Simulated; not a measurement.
# Al₂H (quartet): PBE, revPBE, r2SCAN, PBE0, B3LYP over vertical spin and charge gaps and displaced geometries, cc-pVTZ, part 2 of 3

Gaussian basis; cc-pVTZ, all electrons in the functionals. Earlier steps stand in the parts before.

## Step 17: r2SCAN, displaced geometry v1

Contents of in.yaml:

```yaml
crystal:
  periodic: [false, false, false]
  atoms:
    - {symbol: Al, position_ang: [-0.015433, -0.009008, 0.280696]}
    - {symbol: Al, position_ang: [-0.016266, -0.025151, -2.090873]}
    - {symbol: H, position_ang: [0.031698, 0.034159, 1.810177]}
basis:
  gaussian: {orbitals: cc-pVTZ}
magnetization: {spin_polarized: true, initial_magnetization: 3}
hamiltonian: {xc: {name: r2SCAN}}
output: {forces: true}
```

Launch:

```
$ dft run in.yaml --threads 1 --pin off --events-out ev --progress --plain --max-ram 2393MiB
```

The program printed:

```text
Functional definition: r2SCAN
  name "r2SCAN"
  cite "Furness, Kaplan, Ning, Perdew & Sun, J. Phys. Chem. Lett. 11, 8208 (2020) doi:10.1021/acs.jpclett.0c02405"
  cite "Furness, Kaplan, Ning, Perdew & Sun, J. Phys. Chem. Lett. 11, 9248 (2020) doi:10.1021/acs.jpclett.0c03077"
  parent r2scan
  parameter k0 = 0.174
  parameter k1 = 0.065
  parameter a1 = 4.9479
  exchange = r2scan_x(k0 = k0, k1 = k1, a1 = a1)
  correlation = r2scan_c
606 factors; their error is unknown
mean field evaluation 1: about -13205.2120 eV, gradient 9.0e0 eV
mean field evaluation 2: about -13203.1936 eV, gradient 1.4e1 eV
mean field evaluation 4: about -13206.1523 eV, gradient 6.6e-1 eV
mean field evaluation 8: about -13206.1448 eV, gradient 9.3e-2 eV
mean field evaluation 16: about -13206.1449 eV, gradient 5.5e-5 eV
mean field -13206.14491745 eV, -485.3168742697 hartree, gradient 5.5e-5 eV, S^2 3.757516; 0 other end points of the search recorded, 0 dependent functions left out
the calculation of the forces begins
reference -13206.14493347 eV, -485.3168748586 hartree; 15, 12 occupied and 67, 70 virtual orbitals, 606 factors
Total energy: -13206.14493347 eV, -485.3168748586 hartree
Atom 0 at    -0.015433    -0.009008     0.280696 Å, force    -0.001885    -0.006624    -0.807841 eV/Å
Atom 1 at    -0.016266    -0.025151    -2.090873 Å, force    -0.008885    -0.006174     0.011065 eV/Å
Atom 2 at     0.031698     0.034159     1.810177 Å, force     0.010770     0.012798     0.796776 eV/Å
Dipole moment:    -0.001168    -0.001522    -0.106858 e Å
```

Run time: 6 s. Hardware: 1 thread of Arm Neoverse V1, shared host.

From the report: ⟨S²⟩ of the determinant 3.758 (pure quartet: 3.75).

From charge 0, quartet: +0.021 eV.

## Step 18: r2SCAN, displaced geometry v2

Contents of in.yaml:

```yaml
crystal:
  periodic: [false, false, false]
  atoms:
    - {symbol: Al, position_ang: [0.084376, 0.005225, 0.254054]}
    - {symbol: Al, position_ang: [-0.080498, 0.013599, -2.094768]}
    - {symbol: H, position_ang: [-0.003878, -0.018825, 1.840714]}
basis:
  gaussian: {orbitals: cc-pVTZ}
magnetization: {spin_polarized: true, initial_magnetization: 3}
hamiltonian: {xc: {name: r2SCAN}}
output: {forces: true}
```

The command is unchanged.

The program printed:

```text
Functional definition: r2SCAN
  name "r2SCAN"
  cite "Furness, Kaplan, Ning, Perdew & Sun, J. Phys. Chem. Lett. 11, 8208 (2020) doi:10.1021/acs.jpclett.0c02405"
  cite "Furness, Kaplan, Ning, Perdew & Sun, J. Phys. Chem. Lett. 11, 9248 (2020) doi:10.1021/acs.jpclett.0c03077"
  parent r2scan
  parameter k0 = 0.174
  parameter k1 = 0.065
  parameter a1 = 4.9479
  exchange = r2scan_x(k0 = k0, k1 = k1, a1 = a1)
  correlation = r2scan_c
606 factors; their error is unknown
mean field evaluation 1: about -13205.2688 eV, gradient 8.8e0 eV
mean field evaluation 2: about -13203.4603 eV, gradient 1.4e1 eV
mean field evaluation 4: about -13206.1666 eV, gradient 6.6e-1 eV
mean field evaluation 8: about -13206.1594 eV, gradient 3.6e-2 eV
mean field evaluation 16: about -13206.1594 eV, gradient 6.5e-5 eV
mean field -13206.15940861 eV, -485.3174068099 hartree, gradient 6.5e-5 eV, S^2 3.757523; 0 other end points of the search recorded, 0 dependent functions left out
the calculation of the forces begins
reference -13206.15942453 eV, -485.3174073950 hartree; 15, 12 occupied and 67, 70 virtual orbitals, 606 factors
Total energy: -13206.15942453 eV, -485.3174073950 hartree
Atom 0 at     0.084376     0.005225     0.254054 Å, force    -0.084350    -0.009906     0.212728 eV/Å
Atom 1 at    -0.080498     0.013599    -2.094768 Å, force     0.025989     0.004068    -0.166819 eV/Å
Atom 2 at    -0.003878    -0.018825     1.840714 Å, force     0.058361     0.005838    -0.045909 eV/Å
Dipole moment:    -0.002611     0.001041    -0.127734 e Å
```

Run time: 4.8 s. Hardware: 1 thread of Arm Neoverse V1, shared host.

From the report: ⟨S²⟩ of the determinant 3.758 (pure quartet: 3.75).

From charge 0, quartet: +0.006 eV.

## Step 19: PBE0, charge 0, quartet

Contents of in.yaml:

```yaml
crystal:
  periodic: [false, false, false]
  atoms:
    - {symbol: Al, position_ang: [0.000000, 0.000000, 0.259056]}
    - {symbol: Al, position_ang: [0.000000, 0.000000, -2.101360]}
    - {symbol: H, position_ang: [0.000000, 0.000000, 1.842303]}
basis:
  gaussian: {orbitals: cc-pVTZ}
magnetization: {spin_polarized: true, initial_magnetization: 3}
hamiltonian: {xc: {name: PBE0}}
output: {forces: true, orbitals: {seedname: orbitals}}
```

Same command.

The program printed, shortened:

```text
Functional definition: PBE0
  name "PBE0"
  cite "Adamo & Barone, J. Chem. Phys. 110, 6158 (1999) doi:10.1063/1.478522"
  cite "Perdew, Burke & Ernzerhof, Phys. Rev. Lett. 77, 3865 (1996) doi:10.1103/PhysRevLett.77.3865"
  parent pbe
[...]
630 factors; their error is unknown
[...]
mean field -13201.37304315 eV, -485.1415111236 hartree, gradient 6.6e-5 eV, S^2 3.754702; 0 other end points of the search recorded, 0 dependent functions left out
[...]
reference -13201.37307177 eV, -485.1415121755 hartree; 15, 12 occupied and 67, 70 virtual orbitals, 630 factors
Total energy: -13201.37307177 eV, -485.1415121755 hartree
Atom 0 at     0.000000     0.000000     0.259056 Å, force     0.000000    -0.000000    -0.003894 eV/Å
Atom 1 at     0.000000     0.000000    -2.101360 Å, force    -0.000000     0.000000    -0.019302 eV/Å
Atom 2 at     0.000000     0.000000     1.842303 Å, force    -0.000000     0.000000     0.023196 eV/Å
Dipole moment:    -0.000000    -0.000000    -0.106762 e Å
```

Run time: 2.6 s. Hardware: 1 thread of Arm Neoverse V1, shared host.

From the report: ⟨S²⟩ of the determinant 3.755 (pure quartet: 3.75).

## Step 20: PBE0, charge 0, doublet

Changes to in.yaml since step 19:

```diff
@@ -8,4 +8,4 @@
   gaussian: {orbitals: cc-pVTZ}
-magnetization: {spin_polarized: true, initial_magnetization: 3}
+magnetization: {spin_polarized: true, initial_magnetization: 1}
 hamiltonian: {xc: {name: PBE0}}
-output: {forces: true, orbitals: {seedname: orbitals}}
+output: {orbitals: {seedname: orbitals}}
```

The command is unchanged.

The program printed, shortened:

```text
Functional definition: PBE0
  name "PBE0"
  cite "Adamo & Barone, J. Chem. Phys. 110, 6158 (1999) doi:10.1063/1.478522"
  cite "Perdew, Burke & Ernzerhof, Phys. Rev. Lett. 77, 3865 (1996) doi:10.1103/PhysRevLett.77.3865"
  parent pbe
[...]
630 factors; their error is unknown
[...]
mean field -13201.52844457 eV, -485.1472220205 hartree, gradient 1.1e-5 eV, S^2 1.159073; 7 other end points of the search recorded, 0 dependent functions left out
reference -13201.52847079 eV, -485.1472229840 hartree; 14, 13 occupied and 68, 69 virtual orbitals, 630 factors
Total energy: -13201.52847079 eV, -485.1472229840 hartree
```

It took 8.5 s on 1 thread of Arm Neoverse V1, shared host.

From the report: ⟨S²⟩ of the determinant 1.159 (pure doublet: 0.75).

From charge 0, quartet: -0.155 eV.

Orbitals, density, ELF and potential are computed afterwards from the orbital file.

Frontier orbitals at PBE0/cc-pVTZ (alpha spin), with the share of their density that lies nearest to each atom:

```tsv
orbital	energy (eV)	lies on
HOMO-1	-5.67	Al2 64 %; Al1 25 %; H3 11 %
HOMO	-5.02	Al1, Al2 about 47 % each; H3 6 %
LUMO	-3.08	Al1, Al2 about 46 % each; H3 8 %
```

ELF in a plane through or near 3 of the atoms.

Values, 10 rows by 14 columns:
```
0.00 0.01 0.06 0.13 0.12 0.18 0.35 0.37 0.08 0.01 0.00 0.00 0.00 0.00
0.01 0.22 0.57 0.64 0.45 0.44 0.71 0.78 0.26 0.05 0.03 0.01 0.00 0.00
0.05 0.68 0.89 0.87 0.66 0.64 0.86 0.86 0.36 0.31 0.40 0.13 0.00 0.00
0.27 0.94 0.97 0.78 0.33 0.79 0.90 0.35 0.41 0.93 0.98 0.82 0.03 0.00
0.54 0.98 0.97 0.14 0.68 0.65 0.55 0.72 0.19 1.00 1.00 0.99 0.19 0.00
0.60 0.98 0.96 0.27 0.78 0.50 0.45 0.70 0.21 1.00 1.00 0.99 0.25 0.00
0.43 0.97 0.98 0.28 0.13 0.77 0.77 0.13 0.29 0.99 1.00 0.96 0.10 0.00
0.13 0.87 0.96 0.91 0.66 0.74 0.90 0.78 0.40 0.69 0.84 0.45 0.01 0.00
0.03 0.53 0.82 0.82 0.61 0.58 0.82 0.85 0.33 0.18 0.21 0.05 0.00 0.00
0.00 0.05 0.24 0.35 0.26 0.30 0.55 0.62 0.16 0.02 0.01 0.00 0.00 0.00
```
The map spans 9.4 Å across and 5.2 Å up, centred on the molecule. Atoms in the plane (x, y in Å): Al1 (0.3, 0.0), Al2 (-2.1, 0.0), H3 (1.8, 0.0).

On the surface of density 0.002 e/bohr³ the electrostatic potential runs from -0.47 V near Al2 to 2.33 V near Al1.

The spin density lies nearest to Al2 53 %; Al1 42 %.

## Step 21: PBE0, charge 0, sextet

Changes to in.yaml since step 20:

```diff
@@ -8,4 +8,4 @@
   gaussian: {orbitals: cc-pVTZ}
-magnetization: {spin_polarized: true, initial_magnetization: 1}
+magnetization: {spin_polarized: true, initial_magnetization: 5}
 hamiltonian: {xc: {name: PBE0}}
-output: {orbitals: {seedname: orbitals}}
+output: {forces: true, orbitals: {seedname: orbitals}}
```

Launched as before.

The program printed, shortened:

```text
Functional definition: PBE0
  name "PBE0"
  cite "Adamo & Barone, J. Chem. Phys. 110, 6158 (1999) doi:10.1063/1.478522"
  cite "Perdew, Burke & Ernzerhof, Phys. Rev. Lett. 77, 3865 (1996) doi:10.1103/PhysRevLett.77.3865"
  parent pbe
[...]
630 factors; their error is unknown
[...]
mean field -13195.70554159 eV, -484.9332342831 hartree, gradient 2.7e-5 eV, S^2 8.752418; 2 other end points of the search recorded, 0 dependent functions left out
[...]
reference -13195.70557005 eV, -484.9332353290 hartree; 16, 11 occupied and 66, 71 virtual orbitals, 630 factors
Total energy: -13195.70557005 eV, -484.9332353290 hartree
Atom 0 at     0.000000     0.000000     0.259056 Å, force     0.000000    -0.000000     1.627772 eV/Å
Atom 1 at     0.000000     0.000000    -2.101360 Å, force    -0.000000     0.000000    -2.052657 eV/Å
Atom 2 at     0.000000     0.000000     1.842303 Å, force    -0.000000     0.000000     0.424885 eV/Å
Dipole moment:    -0.000000    -0.000000     0.037339 e Å
```

Wall time 4.2 s (1 thread of Arm Neoverse V1, shared host).

From the report: ⟨S²⟩ of the determinant 8.752 (pure sextet: 8.75).

From charge 0, quartet: +5.668 eV.

## Step 22: PBE0, charge 1, triplet

Changes to in.yaml since step 21:

```diff
@@ -8,3 +8,4 @@
   gaussian: {orbitals: cc-pVTZ}
-magnetization: {spin_polarized: true, initial_magnetization: 5}
+total_charge: 1
+magnetization: {spin_polarized: true, initial_magnetization: 2}
 hamiltonian: {xc: {name: PBE0}}
```

Launched as before.

The program printed, shortened:

```text
Functional definition: PBE0
  name "PBE0"
  cite "Adamo & Barone, J. Chem. Phys. 110, 6158 (1999) doi:10.1063/1.478522"
  cite "Perdew, Burke & Ernzerhof, Phys. Rev. Lett. 77, 3865 (1996) doi:10.1103/PhysRevLett.77.3865"
  parent pbe
[...]
630 factors; their error is unknown
[...]
mean field -13194.38561500 eV, -484.8847278755 hartree, gradient 8.3e-5 eV, S^2 2.006990; 1 other end points of the search recorded, 0 dependent functions left out
[...]
reference -13194.38564652 eV, -484.8847290337 hartree; 14, 12 occupied and 68, 70 virtual orbitals, 630 factors
Total energy: -13194.38564652 eV, -484.8847290337 hartree
Atom 0 at     0.000000     0.000000     0.259056 Å, force     0.000000    -0.000000     1.641955 eV/Å
Atom 1 at     0.000000     0.000000    -2.101360 Å, force    -0.000000     0.000000    -1.482813 eV/Å
Atom 2 at     0.000000     0.000000     1.842303 Å, force    -0.000000     0.000000    -0.159142 eV/Å
Dipole moment:    -0.000000    -0.000000    -0.180727 e Å
```

It took 3.7 s on 1 thread of Arm Neoverse V1, shared host.

From the report: ⟨S²⟩ of the determinant 2.007 (pure triplet: 2.00).

From charge 0, quartet: +6.987 eV.

## Step 23: PBE0, charge 1, quintet

Changes to in.yaml since step 22:

```diff
@@ -9,3 +9,3 @@
 total_charge: 1
-magnetization: {spin_polarized: true, initial_magnetization: 2}
+magnetization: {spin_polarized: true, initial_magnetization: 4}
 hamiltonian: {xc: {name: PBE0}}
```

Same command.

The program printed, shortened:

```text
Functional definition: PBE0
  name "PBE0"
  cite "Adamo & Barone, J. Chem. Phys. 110, 6158 (1999) doi:10.1063/1.478522"
  cite "Perdew, Burke & Ernzerhof, Phys. Rev. Lett. 77, 3865 (1996) doi:10.1103/PhysRevLett.77.3865"
  parent pbe
[...]
630 factors; their error is unknown
[...]
mean field -13190.68730465 eV, -484.7488174770 hartree, gradient 5.2e-5 eV, S^2 6.005850; 0 other end points of the search recorded, 0 dependent functions left out
[...]
reference -13190.68733605 eV, -484.7488186308 hartree; 15, 11 occupied and 67, 71 virtual orbitals, 630 factors
Total energy: -13190.68733605 eV, -484.7488186308 hartree
Atom 0 at     0.000000     0.000000     0.259056 Å, force     0.000000    -0.000000     0.392898 eV/Å
Atom 1 at     0.000000     0.000000    -2.101360 Å, force    -0.000000     0.000000    -0.938619 eV/Å
Atom 2 at     0.000000     0.000000     1.842303 Å, force    -0.000000     0.000000     0.545721 eV/Å
Dipole moment:    -0.000000     0.000000     0.071222 e Å
```

Run time: 2.6 s. Hardware: 1 thread of Arm Neoverse V1, shared host.

From the report: ⟨S²⟩ of the determinant 6.006 (pure quintet: 6.00).

From charge 0, quartet: +10.686 eV.

## Step 24: PBE0, displaced geometry v1

Contents of in.yaml:

```yaml
crystal:
  periodic: [false, false, false]
  atoms:
    - {symbol: Al, position_ang: [-0.015433, -0.009008, 0.280696]}
    - {symbol: Al, position_ang: [-0.016266, -0.025151, -2.090873]}
    - {symbol: H, position_ang: [0.031698, 0.034159, 1.810177]}
basis:
  gaussian: {orbitals: cc-pVTZ}
magnetization: {spin_polarized: true, initial_magnetization: 3}
hamiltonian: {xc: {name: PBE0}}
output: {forces: true, orbitals: {seedname: orbitals}}
```

Same command.

The program printed, shortened:

```text
Functional definition: PBE0
  name "PBE0"
  cite "Adamo & Barone, J. Chem. Phys. 110, 6158 (1999) doi:10.1063/1.478522"
  cite "Perdew, Burke & Ernzerhof, Phys. Rev. Lett. 77, 3865 (1996) doi:10.1103/PhysRevLett.77.3865"
  parent pbe
[...]
630 factors; their error is unknown
[...]
mean field -13201.35142058 eV, -485.1407165090 hartree, gradient 6.2e-5 eV, S^2 3.754714; 0 other end points of the search recorded, 0 dependent functions left out
[...]
reference -13201.35144916 eV, -485.1407175591 hartree; 15, 12 occupied and 67, 70 virtual orbitals, 630 factors
Total energy: -13201.35144916 eV, -485.1407175591 hartree
Atom 0 at    -0.015433    -0.009008     0.280696 Å, force    -0.002807    -0.007767    -0.883120 eV/Å
Atom 1 at    -0.016266    -0.025151    -2.090873 Å, force    -0.008506    -0.005413     0.086428 eV/Å
Atom 2 at     0.031698     0.034159     1.810177 Å, force     0.011313     0.013180     0.796693 eV/Å
Dipole moment:    -0.000888    -0.001211    -0.089436 e Å
```

Run time: 2.6 s. Hardware: 1 thread of Arm Neoverse V1, shared host.

From the report: ⟨S²⟩ of the determinant 3.755 (pure quartet: 3.75).

From charge 0, quartet: +0.022 eV.

## Step 25: PBE0, displaced geometry v2

Contents of in.yaml:

```yaml
crystal:
  periodic: [false, false, false]
  atoms:
    - {symbol: Al, position_ang: [0.084376, 0.005225, 0.254054]}
    - {symbol: Al, position_ang: [-0.080498, 0.013599, -2.094768]}
    - {symbol: H, position_ang: [-0.003878, -0.018825, 1.840714]}
basis:
  gaussian: {orbitals: cc-pVTZ}
magnetization: {spin_polarized: true, initial_magnetization: 3}
hamiltonian: {xc: {name: PBE0}}
output: {forces: true, orbitals: {seedname: orbitals}}
```

Launched as before.

The program printed, shortened:

```text
Functional definition: PBE0
  name "PBE0"
  cite "Adamo & Barone, J. Chem. Phys. 110, 6158 (1999) doi:10.1063/1.478522"
  cite "Perdew, Burke & Ernzerhof, Phys. Rev. Lett. 77, 3865 (1996) doi:10.1103/PhysRevLett.77.3865"
  parent pbe
[...]
630 factors; their error is unknown
[...]
mean field -13201.36728104 eV, -485.1412993700 hartree, gradient 3.1e-5 eV, S^2 3.754736; 0 other end points of the search recorded, 0 dependent functions left out
[...]
reference -13201.36730934 eV, -485.1413004102 hartree; 15, 12 occupied and 67, 70 virtual orbitals, 630 factors
Total energy: -13201.36730934 eV, -485.1413004102 hartree
Atom 0 at     0.084376     0.005225     0.254054 Å, force    -0.086009    -0.009352     0.142232 eV/Å
Atom 1 at    -0.080498     0.013599    -2.094768 Å, force     0.029704     0.003655    -0.091546 eV/Å
Atom 2 at    -0.003878    -0.018825     1.840714 Å, force     0.056305     0.005696    -0.050686 eV/Å
Dipole moment:    -0.002550     0.000862    -0.109336 e Å
```

Run time: 2.3 s. Hardware: 1 thread of Arm Neoverse V1, shared host.

From the report: ⟨S²⟩ of the determinant 3.755 (pure quartet: 3.75).

From charge 0, quartet: +0.006 eV.

## Step 26: B3LYP, charge 0, quartet

Contents of in.yaml:

```yaml
crystal:
  periodic: [false, false, false]
  atoms:
    - {symbol: Al, position_ang: [0.000000, 0.000000, 0.259056]}
    - {symbol: Al, position_ang: [0.000000, 0.000000, -2.101360]}
    - {symbol: H, position_ang: [0.000000, 0.000000, 1.842303]}
basis:
  gaussian: {orbitals: cc-pVTZ}
magnetization: {spin_polarized: true, initial_magnetization: 3}
hamiltonian: {xc: {name: B3LYP}}
```

The command is unchanged.

The program printed, shortened:

```text
Functional definition: B3LYP
  name "B3LYP"
  cite "Stephens, Devlin, Chabalowski & Frisch, J. Phys. Chem. 98, 11623 (1994) doi:10.1021/j100096a001"
  cite "Becke, Phys. Rev. A 38, 3098 (1988) doi:10.1103/PhysRevA.38.3098"
  cite "Lee, Yang & Parr, Phys. Rev. B 37, 785 (1988) doi:10.1103/PhysRevB.37.785"
  cite "Vosko, Wilk & Nusair, Can. J. Phys. 58, 1200 (1980) doi:10.1139/p80-159"
[...]
630 factors; their error is unknown
[...]
mean field -13208.51791608 eV, -485.4040803610 hartree, gradient 3.0e-5 eV, S^2 3.752878; 0 other end points of the search recorded, 0 dependent functions left out
reference -13208.51811698 eV, -485.4040877438 hartree; 15, 12 occupied and 67, 70 virtual orbitals, 630 factors
Total energy: -13208.51811698 eV, -485.4040877438 hartree
```

Run time: 2.5 s. Hardware: 1 thread of Arm Neoverse V1, shared host.

From the report: ⟨S²⟩ of the determinant 3.753 (pure quartet: 3.75).

## Step 27: B3LYP, charge 0, doublet

Changes to in.yaml since step 26:

```diff
@@ -8,3 +8,3 @@
   gaussian: {orbitals: cc-pVTZ}
-magnetization: {spin_polarized: true, initial_magnetization: 3}
+magnetization: {spin_polarized: true, initial_magnetization: 1}
 hamiltonian: {xc: {name: B3LYP}}
```

The command is unchanged.

The program printed, shortened:

```text
Functional definition: B3LYP
  name "B3LYP"
  cite "Stephens, Devlin, Chabalowski & Frisch, J. Phys. Chem. 98, 11623 (1994) doi:10.1021/j100096a001"
  cite "Becke, Phys. Rev. A 38, 3098 (1988) doi:10.1103/PhysRevA.38.3098"
  cite "Lee, Yang & Parr, Phys. Rev. B 37, 785 (1988) doi:10.1103/PhysRevB.37.785"
  cite "Vosko, Wilk & Nusair, Can. J. Phys. 58, 1200 (1980) doi:10.1139/p80-159"
[...]
630 factors; their error is unknown
[...]
mean field -13208.91437685 eV, -485.4186500255 hartree, gradient 8.3e-6 eV, S^2 0.871892; 8 other end points of the search recorded, 0 dependent functions left out
reference -13208.91457594 eV, -485.4186573420 hartree; 14, 13 occupied and 68, 69 virtual orbitals, 630 factors
Total energy: -13208.91457594 eV, -485.4186573420 hartree
```

Wall time 11 s (1 thread of Arm Neoverse V1, shared host).

From the report: ⟨S²⟩ of the determinant 0.872 (pure doublet: 0.75).

From charge 0, quartet: -0.396 eV.

## Step 28: B3LYP, charge 0, sextet

Changes to in.yaml since step 27:

```diff
@@ -8,3 +8,3 @@
   gaussian: {orbitals: cc-pVTZ}
-magnetization: {spin_polarized: true, initial_magnetization: 1}
+magnetization: {spin_polarized: true, initial_magnetization: 5}
 hamiltonian: {xc: {name: B3LYP}}
```

Same command.

The program printed, shortened:

```text
Functional definition: B3LYP
  name "B3LYP"
  cite "Stephens, Devlin, Chabalowski & Frisch, J. Phys. Chem. 98, 11623 (1994) doi:10.1021/j100096a001"
  cite "Becke, Phys. Rev. A 38, 3098 (1988) doi:10.1103/PhysRevA.38.3098"
  cite "Lee, Yang & Parr, Phys. Rev. B 37, 785 (1988) doi:10.1103/PhysRevB.37.785"
  cite "Vosko, Wilk & Nusair, Can. J. Phys. 58, 1200 (1980) doi:10.1139/p80-159"
[...]
630 factors; their error is unknown
[...]
mean field -13202.56349348 eV, -485.1852593666 hartree, gradient 5.6e-6 eV, S^2 8.753223; 7 other end points of the search recorded, 0 dependent functions left out
reference -13202.56369151 eV, -485.1852666440 hartree; 16, 11 occupied and 66, 71 virtual orbitals, 630 factors
Total energy: -13202.56369151 eV, -485.1852666440 hartree
```

Run time: 13 s. Hardware: 1 thread of Arm Neoverse V1, shared host.

From the report: ⟨S²⟩ of the determinant 8.753 (pure sextet: 8.75).

From charge 0, quartet: +5.954 eV.

## Step 29: B3LYP, charge 1, triplet

Changes to in.yaml since step 28:

```diff
@@ -8,3 +8,4 @@
   gaussian: {orbitals: cc-pVTZ}
-magnetization: {spin_polarized: true, initial_magnetization: 5}
+total_charge: 1
+magnetization: {spin_polarized: true, initial_magnetization: 2}
 hamiltonian: {xc: {name: B3LYP}}
```

The command is unchanged.

The program printed, shortened:

```text
Functional definition: B3LYP
  name "B3LYP"
  cite "Stephens, Devlin, Chabalowski & Frisch, J. Phys. Chem. 98, 11623 (1994) doi:10.1021/j100096a001"
  cite "Becke, Phys. Rev. A 38, 3098 (1988) doi:10.1103/PhysRevA.38.3098"
  cite "Lee, Yang & Parr, Phys. Rev. B 37, 785 (1988) doi:10.1103/PhysRevB.37.785"
  cite "Vosko, Wilk & Nusair, Can. J. Phys. 58, 1200 (1980) doi:10.1139/p80-159"
[...]
630 factors; their error is unknown
[...]
mean field -13201.69472170 eV, -485.1533325924 hartree, gradient 2.7e-5 eV, S^2 2.005440; 1 other end points of the search recorded, 0 dependent functions left out
reference -13201.69493423 eV, -485.1533404026 hartree; 14, 12 occupied and 68, 70 virtual orbitals, 630 factors
Total energy: -13201.69493423 eV, -485.1533404026 hartree
```

It took 3.8 s on 1 thread of Arm Neoverse V1, shared host.

From the report: ⟨S²⟩ of the determinant 2.005 (pure triplet: 2.00).

From charge 0, quartet: +6.823 eV.

(Continued in part 3 of 3.)
